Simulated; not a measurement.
InAs:
```yaml
crystal:
  lattice:
    - [0.00000, 3.04366, 3.04366]
    - [3.04366, 0.00000, 3.04366]
    - [3.04366, 3.04366, 0.00000]
  atoms:
    - { symbol: In, position: [0.00000, 0.00000, 0.00000] }
    - { symbol: As, position: [0.75000, 0.75000, 0.75000] }
```

Relaxed with PBEsol. Special points in fractions of this cell's reciprocal vectors: Γ (0.000, 0.000, 0.000); X (0.500, 0.000, 0.500); U (0.625, 0.250, 0.625); K (0.375, 0.375, 0.750); L (0.500, 0.500, 0.500); W (0.500, 0.250, 0.750).

**Question.** List the band energies nearest the Fermi level at these points for PBEsol with spin–orbit coupling in a plane-wave PAW code.

**Answer.** In eV from the Fermi level; about four levels below and three above (degenerate sets whole), none deeper than 8.9 eV; points with the same levels are listed once.

```tsv
k	below	above
Γ	-0.50 -0.50 -0.35 -0.35	0.00 0.00 0.00 0.00
X	-2.40 -2.40 -2.39 -2.39	1.37 1.37 1.88 1.88
U	-3.34 -3.33 -2.03 -2.02	1.92 1.92 4.03
L	-1.21 -1.21 -0.96 -0.96	0.72 0.72 4.41 4.41
W	-3.07 -3.00 -2.97 -2.87	3.88 4.06 4.09
```

Space group F-43m (zinc blende). The PBEsol relaxation kept the symmetry of its start; of distortions, only those at the zone centre were tested. The measured gap is 0.44 eV (E0, Γ; static lattice; as given in arXiv:2302.06325), which this level misses. The Fermi level of a semimetal is unsure by some 0.05 eV on such meshes.

Potentials: the earlier of the program's two PAW sets. The files were generated under PBE; for other functionals the program regenerates the frozen cores, and for LDA and PBEsol the local potential too.
